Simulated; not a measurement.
**SiN (doublet): one geometry, many settings at distance Si1–N2 = 2.842 Å**

Aim: run SiN (doublet) at one geometry under a spread of methods and options, and see what each costs and gives.

Program: an electronic-structure code, Gaussian basis. Level of theory: the settings change from run to run. These are calculated values, not measurements.

27 further runs of the same task are left out: 6 for a known fault of the program, 12 that didn't finish, 9 set aside as unsound or not needed.

## (1) The system

The geometry derives from a PBE0/def2-TZVP stationary point (not a proven minimum). One bond is set to the value named and the two fragments are kept rigid.

2 atoms, charge 0, spin multiplicity 2.

Atoms are counted from 1 here; the program's logs count them from 0.

No contacts short enough for the rule that draws bonds.

## (2) CASSCF(5,4)/6-31G

Input file in.yaml:

```yaml
crystal:
  periodic: [false, false, false]
  atoms:
    - {symbol: Si, position_ang: [0.000000, 0.000000, 0.000000]}
    - {symbol: N, position_ang: [0.000000, 0.000000, 2.842000]}
basis:
  gaussian: {orbitals: 6-31G}
magnetization: {spin_polarized: false, initial_magnetization: 1}
correlation: {active_space: {window: {electrons: 5, orbitals: 4}, states: [{multiplicity: 2, weights: [1, 1]}]}}
accuracy: high
output: {forces: true}
```

On the command line:

```sh
> dft run in.yaml --threads 1 --pin off --events-out ev --progress --plain --max-ram 2393MiB
```

The log of the run, shortened:

```text
Functional definition: HF
  name "HF"
  cite "Fock, Z. Phys. 61, 126 (1930) doi:10.1007/BF01340294"
  parent pbe
[...]
450 factors; integrals over basis functions are off by at most 2.9e-9 eV
[...]
mean field -9334.45920443 eV, -343.0350486391 hartree, gradient 2.9e-8 eV, S^2 0.750000; 24 other end points of the search recorded, 0 dependent functions left out
reference -9334.45920443 eV, -343.0350486391 hartree; 11, 10 occupied and 11, 12 virtual orbitals, 450 factors
state -9335.59196583 eV, -343.0766768528 hartree
state -9335.45418817 eV, -343.0716136172 hartree
[...]
Total energy: -9335.52307700 eV, -343.0741452350 hartree
Atom 0 at     0.000000     0.000000     0.000000 Å, force    -0.000000     0.000000     0.306732 eV/Å
Atom 1 at     0.000000     0.000000     2.842000 Å, force     0.000000    -0.000000    -0.306732 eV/Å
Dipole moment:    -0.000000    -0.000000    -0.284926 e Å
```

Run time: 1.4 s. Hardware: 1 thread of Arm Neoverse V2, shared host.

From the report: 24 determinants; active occupations (of the averaged states) 1.53, 1.50, 1.00, 0.97.

## (3) CASCI(5,5)/6-31G

Input file in.yaml:

```yaml
crystal:
  periodic: [false, false, false]
  atoms:
    - {symbol: Si, position_ang: [0.000000, 0.000000, 0.000000]}
    - {symbol: N, position_ang: [0.000000, 0.000000, 2.842000]}
basis:
  gaussian: {orbitals: 6-31G, point_charges: [{charge: 1.00, position_ang: [3.427, 0.462, 0.689]}]}
magnetization: {spin_polarized: false, initial_magnetization: 1}
hamiltonian: {pseudopotentials: {relativity: scalar}}
correlation: {active_space: {window: {electrons: 5, orbitals: 5}, fixed_orbitals: true}}
output: {forces: true}
```

Launched as before.

The log of the run, shortened:

```text
Functional definition: HF
  name "HF"
  cite "Fock, Z. Phys. 61, 126 (1930) doi:10.1007/BF01340294"
  parent pbe
[...]
275 factors; integrals over basis functions are off by at most 1.8e-4 eV
[...]
mean field -9350.56075706 eV, -343.6267697843 hartree, gradient 3.5e-6 eV, S^2 0.750000; 26 other end points of the search recorded, 0 dependent functions left out
reference -9350.56075706 eV, -343.6267697843 hartree; 11, 10 occupied and 11, 12 virtual orbitals, 275 factors
state -9351.74998806 eV, -343.6704732174 hartree
[...]
Total energy: -9351.74998806 eV, -343.6704732174 hartree
Relativity: scalar
Atom 0 at     0.000000     0.000000     0.000000 Å, force     7.398140     0.997355     6.450562 eV/Å
Atom 1 at     0.000000     0.000000     2.842000 Å, force    -6.953115    -0.937360    -0.594889 eV/Å
Dipole moment:     1.420008     0.191435    -3.953862 e Å
```

Wall time 0.69 s (1 thread of Arm Neoverse V2, shared host).

From the report: 100 determinants; active occupations 1.21, 1.18, 1.02, 0.82, 0.77.

## (4) MRCISD+Q(3,4)/6-31G

Input file in.yaml:

```yaml
crystal:
  periodic: [false, false, false]
  atoms:
    - {symbol: Si, position_ang: [0.000000, 0.000000, 0.000000]}
    - {symbol: N, position_ang: [0.000000, 0.000000, 2.842000]}
basis:
  gaussian: {orbitals: 6-31G}
magnetization: {spin_polarized: false, initial_magnetization: 1}
correlation: {method: fic_mrcisd_q, electrons: all, active_space: {window: {electrons: 3, orbitals: 4}}}
accuracy: high
```

The command is unchanged.

The log of the run, shortened:

```text
Functional definition: HF
  name "HF"
  cite "Fock, Z. Phys. 61, 126 (1930) doi:10.1007/BF01340294"
  parent pbe
[...]
450 factors; integrals over basis functions are off by at most 2.9e-9 eV
[...]
mean field -9334.45920443 eV, -343.0350486391 hartree, gradient 2.9e-8 eV, S^2 0.750000; 24 other end points of the search recorded, 0 dependent functions left out
reference -9334.45920443 eV, -343.0350486391 hartree; 11, 10 occupied and 11, 12 virtual orbitals, 450 factors
state -9336.84856554 eV, -343.1228560403 hartree
contracted CI cycle   1: correlation 0.00000000 eV, 0.0000000000 hartree, residual 1.36e1 eV
contracted CI cycle   2: correlation -3.28807241 eV, -0.1208344325 hartree, residual 3.51e0 eV
contracted CI cycle   3: correlation -3.73159894 eV, -0.1371337317 hartree, residual 1.78e0 eV
[...]
contracted CI cycle  59: correlation -2.69185996 eV, -0.0989240289 hartree, residual 1.81e-7 eV
contracted CI cycle  60: correlation -2.69185996 eV, -0.0989240289 hartree, residual 1.15e-7 eV
contracted CI cycle  61: correlation -2.69185996 eV, -0.0989240289 hartree, residual 8.25e-8 eV
contracted CI cycle  62: correlation -2.69185996 eV, -0.0989240289 hartree, residual 5.42e-8 eV
contracted CI cycle  63: correlation -2.69185996 eV, -0.0989240289 hartree, residual 4.49e-8 eV
contracted CI cycle  64: correlation -2.69185996 eV, -0.0989240289 hartree, residual 3.87e-8 eV
contracted CI cycle  65: correlation -2.69185996 eV, -0.0989240289 hartree, residual 2.77e-8 eV
contracted CI cycle  66: correlation -2.69185996 eV, -0.0989240289 hartree, residual 1.75e-8 eV
state -9335.94654071 eV, -343.0897072393 hartree; corrected -9340.13123449 eV, -343.2434918991 hartree
state -9336.84856554 eV, -343.1228560403 hartree; corrected -9341.74773829 eV, -343.3028973182 hartree
[...]
Total energy: -9341.74773829 eV, -343.3028973182 hartree
```

Run time: 3.3 s. Hardware: 1 thread of Arm Neoverse V2, shared host.

From the report: 24 determinants; active occupations 1.16, 1.00, 0.84, 0.00.

## (5) MRCISD+Q(5,3)/def2-SVP

Input file in.yaml:

```yaml
crystal:
  periodic: [false, false, false]
  atoms:
    - {symbol: Si, position_ang: [0.000000, 0.000000, 0.000000]}
    - {symbol: N, position_ang: [0.000000, 0.000000, 2.842000]}
basis:
  gaussian: {orbitals: def2-SVP}
magnetization: {spin_polarized: false, initial_magnetization: 1}
correlation: {method: fic_mrcisd_q, electrons: valence, active_space: {window: {electrons: 5, orbitals: 3}}}
scf: {lower_state_search: full}
```

Same command.

The log of the run, shortened:

```text
Functional definition: HF
  name "HF"
  cite "Fock, Z. Phys. 61, 126 (1930) doi:10.1007/BF01340294"
  parent pbe
[...]
308 factors; integrals over basis functions are off by at most 6.3e-4 eV
[...]
mean field -9331.00485852 eV, -342.9081037683 hartree, gradient 2.3e-6 eV, S^2 0.750000; 32 other end points of the search recorded, 0 dependent functions left out
reference -9331.00485852 eV, -342.9081037683 hartree; 11, 10 occupied and 21, 22 virtual orbitals, 308 factors
state -9331.00485852 eV, -342.9081037683 hartree
contracted CI cycle   1: correlation 0.00000000 eV, 0.0000000000 hartree, residual 1.81e1 eV
contracted CI cycle   2: correlation -4.76369493 eV, -0.1750625599 hartree, residual 3.05e0 eV
contracted CI cycle   3: correlation -5.00549826 eV, -0.1839486683 hartree, residual 1.69e0 eV
contracted CI cycle   4: correlation -5.10518329 eV, -0.1876120255 hartree, residual 1.33e0 eV
[...]
contracted CI cycle  14: correlation -5.77155098 eV, -0.2121005863 hartree, residual 2.38e-3 eV
contracted CI cycle  15: correlation -5.77155116 eV, -0.2121005930 hartree, residual 1.56e-3 eV
contracted CI cycle  16: correlation -5.77155126 eV, -0.2121005967 hartree, residual 1.15e-3 eV
contracted CI cycle  17: correlation -5.77155130 eV, -0.2121005981 hartree, residual 5.80e-4 eV
contracted CI cycle  18: correlation -5.77155131 eV, -0.2121005985 hartree, residual 3.61e-4 eV
contracted CI cycle  19: correlation -5.77155131 eV, -0.2121005987 hartree, residual 2.93e-4 eV
contracted CI cycle  20: correlation -5.77155132 eV, -0.2121005988 hartree, residual 1.90e-4 eV
state -9330.75728965 eV, -342.8990057800 hartree; corrected -9337.61814864 eV, -343.1511376975 hartree
state -9331.00485852 eV, -342.9081037683 hartree; corrected -9339.59090855 eV, -343.2236352870 hartree
WARN: 2 active orbitals are nearly empty or full. The corrections depend on them more than the energy does, and are more stable in an active space without them
Total energy: -9339.59090855 eV, -343.2236352870 hartree
```

Run time: 2.5 s. Hardware: 1 thread of Arm Neoverse V2, shared host.

From the report: 1 determinant; active occupations 2.00, 2.00, 1.00. The report marks this result as in doubt.

(Continued in part 2 of 2.)
